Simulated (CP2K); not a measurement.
# PH3 (phosphine), step by step, part 2 of 2

CP2K 2026.2. Earlier steps stand in the parts before.

**3. Molecular dynamics at PM6 (NVE dynamics) (run 2)**

The input, molecule.pdb:

```
HETATM    1 P    MOL A   1       5.287   4.387   4.367  1.00  0.00           P
HETATM    2 H    MOL A   1       5.696   4.609   5.743  1.00  0.00           H
HETATM    3 H    MOL A   1       3.923   3.928   4.569  1.00  0.00           H
HETATM    4 H    MOL A   1       5.044   5.755   3.941  1.00  0.00           H
END
```

The input, run.inp:

```
&GLOBAL
  PROJECT run
  RUN_TYPE MD
  PRINT_LEVEL LOW
  SEED 4018
&END GLOBAL

&FORCE_EVAL
  METHOD QS
  &DFT
    &QS
      METHOD PM6
      EPS_DEFAULT 1.0E-10
      &SE
        &COULOMB
          CUTOFF [angstrom] 50
          RC_RANGE [angstrom] 0
        &END COULOMB
        &EXCHANGE
          CUTOFF [angstrom] 50
          RC_RANGE [angstrom] 0
        &END EXCHANGE
      &END SE
    &END QS
    &POISSON
      PERIODIC NONE
      POISSON_SOLVER ANALYTIC
    &END POISSON
    &SCF
      SCF_GUESS ATOMIC
      EPS_SCF 1.0E-07
      MAX_SCF 100
      &DIAGONALIZATION
        ALGORITHM STANDARD
      &END DIAGONALIZATION
      &MIXING
        METHOD DIRECT_P_MIXING
        ALPHA 0.4
      &END MIXING
    &END SCF
    &PRINT
      &MOMENTS
        PERIODIC F
        REFERENCE COM
        MAX_MOMENT 1
      &END MOMENTS
      &MULLIKEN OFF
      &END MULLIKEN
      &HIRSHFELD OFF
      &END HIRSHFELD
    &END PRINT
  &END DFT
  &SUBSYS
    &CELL
      ABC 9.8 9.8 9.8
      PERIODIC NONE
    &END CELL
    &TOPOLOGY
      COORD_FILE_NAME molecule.pdb
      COORD_FILE_FORMAT PDB
      CONN_FILE_FORMAT OFF
      &CENTER_COORDINATES
      &END CENTER_COORDINATES
    &END TOPOLOGY
  &END SUBSYS
&END FORCE_EVAL

&MOTION
  &MD
    ENSEMBLE NVE
    STEPS 80
    TIMESTEP 1
    TEMPERATURE 100
  &END MD
  &PRINT
    &TRAJECTORY
      &EACH
        MD 1
      &END EACH
    &END TRAJECTORY
    &FORCES ON
      &EACH
        MD 1
      &END EACH
    &END FORCES
    &RESTART OFF
    &END RESTART
    &RESTART_HISTORY OFF
    &END RESTART_HISTORY
  &END PRINT
&END MOTION
```

The run is started by

```bash
OMP_NUM_THREADS=1 cp2k.psmp -i run.inp -o run.out
```

Log:

```text
CP2K| version string:                                       CP2K version 2026.2
 CP2K| Input file name                                                   run.inp

 GLOBAL| Basis set file name                                           BASIS_SET
 GLOBAL| Potential file name                                           POTENTIAL
 GLOBAL| Coordinate file name                                       molecule.pdb
 GLOBAL| Method name                                                        CP2K
 GLOBAL| Project name                                                        run
 GLOBAL| Run type                                                             MD
 GLOBAL| FFT library                                                       FFTW3
 GLOBAL| Diagonalization library                                       ScaLAPACK
 GLOBAL| Global print level                                                  LOW
 GLOBAL| Total number of message passing processes                             1
 GLOBAL| Number of threads for this process                                    1
 GLOBAL| CPU model name                                                  UNKNOWN

                                   2008 - 2015

 SEMIEMPIRICAL|                             Coulomb Integral cutoff/taper values
 SEMIEMPIRICAL| Cutoff [a.u.]                                             94.486
 SEMIEMPIRICAL| Taper  [a.u.]                                             94.486
 SEMIEMPIRICAL| Range  [a.u.]                                              0.000

 SEMIEMPIRICAL|                            Exchange Integral cutoff/taper values
 SEMIEMPIRICAL| Cutoff [a.u.]                                             94.486
 SEMIEMPIRICAL| Taper  [a.u.]                                             94.486
 SEMIEMPIRICAL| Range  [a.u.]                                              0.000

 TOTAL NUMBERS AND MAXIMUM NUMBERS

  Total number of            - Atomic kinds:                                   2
                             - Atoms:                                          4
                             - Shell sets:                                     6
                             - Shells:                                         6
                             - Primitive Cartesian functions:                 36
                             - Cartesian basis functions:                     13
                             - Spherical basis functions:                     12

  Maximum angular momentum of the orbital basis functions:                     2

 SCF PARAMETERS         Density guess:                                    ATOMIC
                        --------------------------------------------------------
                        max_scf:                                             100
                        max_scf_history:                                       0
                        max_diis:                                              4
                        --------------------------------------------------------
                        eps_scf:                                        1.00E-07
                        eps_scf_history:                                0.00E+00
                        eps_diis:                                       1.00E-01
                        eps_eigval:                                     1.00E-05
                        --------------------------------------------------------
                        level_shift [a.u.]:                             0.000000
                        --------------------------------------------------------
                        Mixing method:                           DIRECT_P_MIXING
                        --------------------------------------------------------
                        No outer SCF

 MD_PAR| Molecular dynamics protocol (MD input parameters)
 MD_PAR| Ensemble type                                                       NVE
 MD_PAR| Number of time steps                                                 80
 MD_PAR| Time step [fs]                                                 1.000000
 MD_PAR| Temperature [K]                                              100.000000
 MD_PAR| Temperature tolerance [K]                                      0.000000
 MD_PAR| Print MD information every                                    1 step(s)
 MD_PAR| File type   Print frequency [steps]                          File names
 MD_PAR| Coordinates          1                                    run-pos-1.xyz
 MD_PAR| Velocities           1                                    run-vel-1.xyz
 MD_PAR| Energies             1                                       run-1.ener
 MD_PAR| Dump                20                                    run-1.restart

 ROT| Rotational analysis information
 ROT| Principal axes and moments of inertia [a.u.]
 ROT|                           1                   2                   3
 ROT| Eigenvalues      2.44053937199E+04   2.44200864588E+04   3.27195306018E+04
 ROT|      x              0.497192647655     -0.631041998952     -0.595470794143
 ROT|      y              0.818830438546      0.114322975950      0.562536194463
 ROT|      z             -0.286907971359     -0.767278471436      0.573556939843
 ROT| Number of rotovibrational vectors                                        6

 DOF| Calculation of degrees of freedom
[... 27 lines left out ...]
  Step     Update method      Time    Convergence         Total energy    Change
[... 73 lines left out ...]
  *** SCF run converged in    10 steps ***
[... 65 lines left out ...]
  Total energy [eV]:                                         -183.30165460805725
[... 61 lines left out ...]
  Heat of formation [kcal/mol]:                                 3.83461900507899
[... 60 lines left out ...]
 SE_DIPOLE| Dipole type                                             non-periodic
[... 60 lines left out ...]
 SE_DIPOLE| Moment [a.u.]           0.48871411      -0.44763544      -0.46142504
[... 58 lines left out ...]
 SE_DIPOLE| Moment [Debye]          1.24395813      -1.13778907      -1.16764592
[... 60 lines left out ...]
 SE_DIPOLE| Derivative [a.u.]       0.00001940       0.00000437       0.00000735
[... 93 lines left out ...]
  Step     Update method      Time    Convergence         Total energy    Change
[... 71 lines left out ...]
  *** SCF run converged in     8 steps ***
[... 65 lines left out ...]
  Total energy [eV]:                                         -183.29790167857519
[... 60 lines left out ...]
  Heat of formation [kcal/mol]:                                 3.72803640280808
[... 59 lines left out ...]
 SE_DIPOLE| Dipole type                                             non-periodic
[... 58 lines left out ...]
 SE_DIPOLE| Moment [a.u.]           0.51687480      -0.44918031      -0.43046999
[... 58 lines left out ...]
 SE_DIPOLE| Moment [Debye]          1.32613364      -1.14528741      -1.08237885
[... 58 lines left out ...]
 SE_DIPOLE| Derivative [a.u.]      -0.00000870       0.00001323       0.00000114
[... 90 lines left out ...]
  Step     Update method      Time    Convergence         Total energy    Change
[... 69 lines left out ...]
  *** SCF run converged in     8 steps ***
[... 65 lines left out ...]
  Total energy [eV]:                                         -183.29298320553198
[... 61 lines left out ...]
  Heat of formation [kcal/mol]:                                 4.01943455409636
[... 60 lines left out ...]
 SE_DIPOLE| Dipole type                                             non-periodic
[... 57 lines left out ...]
 SE_DIPOLE| Moment [a.u.]           0.61464759      -0.45493405      -0.29968068
[... 59 lines left out ...]
 SE_DIPOLE| Moment [Debye]          1.56579160      -1.15264658      -0.76063338
[... 59 lines left out ...]
 SE_DIPOLE| Derivative [a.u.]       0.00000316      -0.00001238       0.00002580
[... 90 lines left out ...]
  Step     Update method      Time    Convergence         Total energy    Change
[... 69 lines left out ...]
  *** SCF run converged in     8 steps ***
[... 65 lines left out ...]
  Total energy [eV]:                                         -183.29356928363481
[... 63 lines left out ...]
  Heat of formation [kcal/mol]:                                 3.92294425900664
[... 62 lines left out ...]
 SE_DIPOLE| Dipole type                                             non-periodic
[... 58 lines left out ...]
 SE_DIPOLE| Moment [a.u.]           0.62278606      -0.44098075      -0.28502930
[... 61 lines left out ...]
 SE_DIPOLE| Moment [Debye]          1.58186077      -1.12096703      -0.71351500
[... 61 lines left out ...]
 SE_DIPOLE| Derivative [a.u.]       0.00002156       0.00000036       0.00000257
[... 91 lines left out ...]
  Step     Update method      Time    Convergence         Total energy    Change
[... 68 lines left out ...]
  *** SCF run converged in     7 steps ***
[... 64 lines left out ...]
  Total energy [eV]:                                         -183.30417697465919
[... 60 lines left out ...]
  Heat of formation [kcal/mol]:                                 3.72292572456231
[... 60 lines left out ...]
 SE_DIPOLE| Dipole type                                             non-periodic
[... 59 lines left out ...]
 SE_DIPOLE| Moment [a.u.]           0.63208295      -0.43924396      -0.23260388
[... 59 lines left out ...]
 SE_DIPOLE| Moment [Debye]          1.61065365      -1.12038085      -0.57695930
[... 58 lines left out ...]
 SE_DIPOLE| Derivative [a.u.]       0.00000226       0.00001271       0.00000062
[... 90 lines left out ...]
  Step     Update method      Time    Convergence         Total energy    Change
[... 11 lines left out ...]

  *** SCF run converged in    10 steps ***

  Core-core repulsion energy [eV]:                            144.37309439422043
  Core Hamiltonian energy [eV]:                              -285.91146063860828
  Two-electron integral energy [eV]:                          -83.51118154186224
  Electronic energy [eV]:                                    -327.66705140953940

  Total energy [eV]:                                         -183.29395701531899

  Atomic reference energy [eV]:                               183.46390123795041
  Heat of formation [kcal/mol]:                                 3.91900718524889

 SE_DIPOLE| Dipole type                                             non-periodic
 SE_DIPOLE| Moment [a.u.]           0.63806737      -0.44717539      -0.21333626
 SE_DIPOLE| Moment [Debye]          1.62180534      -1.13660637      -0.54224663
 SE_DIPOLE| Derivative [a.u.]       0.00000127       0.00001897       0.00000774

 ENERGY| Total FORCE_EVAL ( QS ) energy [hartree]             -6.735929270688535

 MD| ***************************************************************************
 MD| Step number                                                              79
 MD| Time [fs]                                                         79.000000
 MD| Conserved quantity [hartree]                            -0.673548390341E+01
 MD| ---------------------------------------------------------------------------
 MD|                                          Instantaneous             Averages
 MD| CPU time per MD step [s]                      0.011447             0.010270
 MD| Energy drift per atom [K]           0.742890790723E+00   0.750163247064E+00
 MD| Potential energy [hartree]         -0.673592927069E+01  -0.673606220946E+01
 MD| Kinetic energy [hartree]            0.445367274831E-03   0.578442946385E-03
 MD| Temperature [K]                              46.878565            60.885873
 MD| ***************************************************************************
 MD| Estimated peak process memory after this step [MiB]                     140

 --------------------------
 MD STEP:           80 / 80
 --------------------------

 Extrapolation method: ASPC

 Number of electrons:                                                          8
 Number of occupied orbitals:                                                  4
 Number of molecular orbitals:                                                 4

 Number of orbital functions:                                                 12
 Number of independent orbital functions:                                     12

 SCF WAVEFUNCTION OPTIMIZATION

  Step     Update method      Time    Convergence         Total energy    Change
  ------------------------------------------------------------------------------
     1 P_Mix/Diag. 0.40E+00    0.0     0.00024729        -6.7358269101 -6.74E+00
     2 P_Mix/Diag. 0.40E+00    0.0     0.00017971        -6.7358269692 -5.91E-08
     3 DIIS/Diag.  0.19E-04    0.0     0.00018971        -6.7358270117 -4.25E-08
     4 DIIS/Diag.  0.66E-05    0.0     0.00001053        -6.7358270947 -8.30E-08
     5 DIIS/Diag.  0.11E-04    0.0     0.00002317        -6.7358270943  4.15E-10
     6 DIIS/Diag.  0.15E-05    0.0     0.00000392        -6.7358270949 -6.24E-10
     7 DIIS/Diag.  0.16E-06    0.0     0.00000025        -6.7358270949 -1.11E-11
     8 DIIS/Diag.  0.30E-07    0.0     0.00000009        -6.7358270949 -9.06E-14

  *** SCF run converged in     8 steps ***

  Core-core repulsion energy [eV]:                            144.44561605111707
  Core Hamiltonian energy [eV]:                              -285.97019522870733
  Two-electron integral energy [eV]:                          -83.53319498643933
  Electronic energy [eV]:                                    -327.73679272192697

  Total energy [eV]:                                         -183.29117667080990

  Atomic reference energy [eV]:                               183.46390123795041
  Heat of formation [kcal/mol]:                                 3.98312345786980

 SE_DIPOLE| Dipole type                                             non-periodic
 SE_DIPOLE| Moment [a.u.]           0.63990443      -0.44885416      -0.20979766
 SE_DIPOLE| Moment [Debye]          1.62647466      -1.14087337      -0.53325240
 SE_DIPOLE| Derivative [a.u.]      -0.00000139       0.00001755       0.00001110

 ENERGY| Total FORCE_EVAL ( QS ) energy [hartree]             -6.735827094903433

 MD| ***************************************************************************
 MD| Step number                                                              80
 MD| Time [fs]                                                         80.000000
 MD| Conserved quantity [hartree]                            -0.673547747921E+01
 MD| ---------------------------------------------------------------------------
 MD|                                          Instantaneous             Averages
 MD| CPU time per MD step [s]                      0.010131             0.010268
 MD| Energy drift per atom [K]           0.125004110736E+01   0.756411720317E+00
 MD| Potential energy [hartree]         -0.673582709490E+01  -0.673605927052E+01
 MD| Kinetic energy [hartree]            0.349615695345E-03   0.575582605747E-03
 MD| Temperature [K]                              36.799924            60.584798
 MD| ***************************************************************************
 MD| Estimated peak process memory after this step [MiB]                     140

 MEMORY| Estimated peak process memory [MiB]                                 140

 -------------------------------------------------------------------------------
 -                                                                             -
 -                                T I M I N G                                  -
 -                                                                             -
 -------------------------------------------------------------------------------
 SUBROUTINE                       CALLS  ASD         SELF TIME        TOTAL TIME
                                MAXIMUM       AVERAGE  MAXIMUM  AVERAGE  MAXIMUM
 CP2K                                 1  1.0    0.002    0.002    0.831    0.831
 qs_mol_dyn_low                       1  2.0    0.005    0.005    0.825    0.825
 qs_forces                           81  4.0    0.003    0.003    0.673    0.673
 velocity_verlet                     80  3.0    0.009    0.009    0.670    0.670
 qs_energies                         81  5.0    0.003    0.003    0.618    0.618
 scf_env_do_scf                      81  6.0    0.002    0.002    0.508    0.508
 scf_env_do_scf_inner_loop          655  7.0    0.020    0.020    0.506    0.506
 qs_scf_new_mos                     655  8.0    0.003    0.003    0.325    0.325
 calculate_dm_sparse                735  9.0    0.001    0.001    0.221    0.221
 cp_dbcsr_plus_fm_fm_t              735 10.0    0.004    0.004    0.219    0.219
 dbcsr_multiply_generic             735 11.0    0.015    0.015    0.176    0.176
 md_write_output                     81  4.0    0.123    0.123    0.135    0.135
 md_output                           80  3.0    0.000    0.000    0.134    0.134
 rebuild_ks_matrix                  736  8.6    0.001    0.001    0.131    0.131
 build_se_fock_matrix               736  9.6    0.004    0.004    0.130    0.130
 -------------------------------------------------------------------------------

 -------------------------------------------------------------------------------
```

It took 1 s on 1 thread of Arm Neoverse V2, shared host.

Step by step:

```
step  potential energy change (eV)  largest force (eV/Å)  temperature (K)
   0                        0.0000                0.0212              100
   4                        0.0123                0.5480               54
   8                        0.0193                0.5803               27
  12                        0.0057                0.2284               78
  16                        0.0049                0.4945               82
  20                        0.0150                0.5980               44
  24                        0.0132                0.3725               50
  28                        0.0070                0.4822               74
  32                        0.0082                0.5395               70
  36                        0.0124                0.2875               53
  40                        0.0137                0.5876               48
  44                        0.0073                0.5332               73
  48                        0.0073                0.2284               72
  52                        0.0151                0.5327               43
  56                        0.0108                0.6220               60
  60                        0.0046                0.2652               82
  64                        0.0142                0.5312               47
  68                        0.0137                0.5321               49
  72                        0.0038                0.2393               86
  76                        0.0111                0.5659               58
  80                        0.0168                0.6137               37
```

**4. What came out**

What follows sums up all 2 parts.

| quantity | value |
| --- | --- |
| run 1, PM6: total energy at the end | -6.73644 Eh |
| run 1, PM6: dipole moment | 2.07 D |
| run 1, PM6: heat of formation | 3.6 kcal/mol |
| run 2, PM6: potential energy of the last frame | -6.73583 Eh |

The optimisation (run 1, PM6) took 4 steps. At PM6: Experiment gives 0.58 D for the dipole moment (NIST CCCBDB), so the computed value is 1.49 D (256 %) too high. The run spans only 80 fs, so it is not equilibrated: the temperature averages 62 K over its second half, against 100 K at the start, as kinetic energy flows into the vibrations of a start near a minimum.
